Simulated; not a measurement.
ScCu (CsCl type, Pm-3m), DFT-PBEsol with PAW potentials, all energies at zero smearing, with the estimated change up to a 700 eV cutoff added, with one set of potentials and settings (totals compare only within such a set). Cell of 2 atoms (1 Sc, 1 Cu): -8700.685 eV.

```csv
element,reference phase,E (eV/atom)
Sc,"P6_3/mmc, 2 atoms in the cell",-2111.3699
Cu,"Fm-3m, 1 atoms in the cell",-6588.7768
```

Formation energy per atom, worked out: (-8700.685 − 1×(-2111.3699) − 1×(-6588.7768))/2 = -0.269 eV/atom (-26 kJ per mol of atoms), at 0 K, without zero-point energy or fitted corrections.

Measured, for comparison: ΔH_f (eV/atom) -0.22 [room temperature; 298 K; as given in Amanda Wang, Ryan Kingsbury, Matthew McDermott et al., Scientific Reports (2021), doi:10.1038/s41598-021-94550-5] against -0.27. The calculation is for a static lattice.

The workflow started from a Materials Project entry (that database holds measured and hypothetical structures alike); the Crystallography Open Database files this formula in space group No. 221, but the cells were not matched. Its standing as an ambient phase is unchecked. The cell was relaxed with PBEsol under the symmetry of its start; of distortions, only those at the zone centre were tested. No spin polarisation was allowed. The references are the lowest solids computed at this level, not always the standard phases.

Potentials: the later of the program's two PAW sets.
